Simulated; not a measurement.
According to the unnamed program at the PBE level (PAW), Nb3Sn in the A15 (Cr3Si type) structure (Pm-3n) relaxes to a = 5.319 Å. Against the elements it lies at -0.17 eV/atom, with no fitted shifts.

Electronic character: metallic (no gap). Gap from PBE with spin–orbit coupling: none (metallic).

The bulk modulus is 162 GPa.

Measured, for comparison: a (Å) 5.289 [temperature not stated; as given in arXiv:2406.00817] against 5.319; B₀ (GPa) 165 [0 K or low temperature; 4 K; as given in Z. W. Lu, Barry M. Klein, Physical Review Letters (1997), arXiv:cond-mat/9704251] against 162; ΔH_f (eV/atom) -0.16 [room temperature; 298 K; as given in Amanda Wang, Ryan Kingsbury, Matthew McDermott et al., Scientific Reports (2021), doi:10.1038/s41598-021-94550-5] against -0.17. The calculation is for a static lattice.

The cell was relaxed with PBE under the symmetry of its start. The run is not spin-polarised. The references are the lowest solids computed at this level, not always the standard phases. Spin–orbit coupling is left out wherever it is not named.

Potentials: the earlier of the program's two PAW sets.
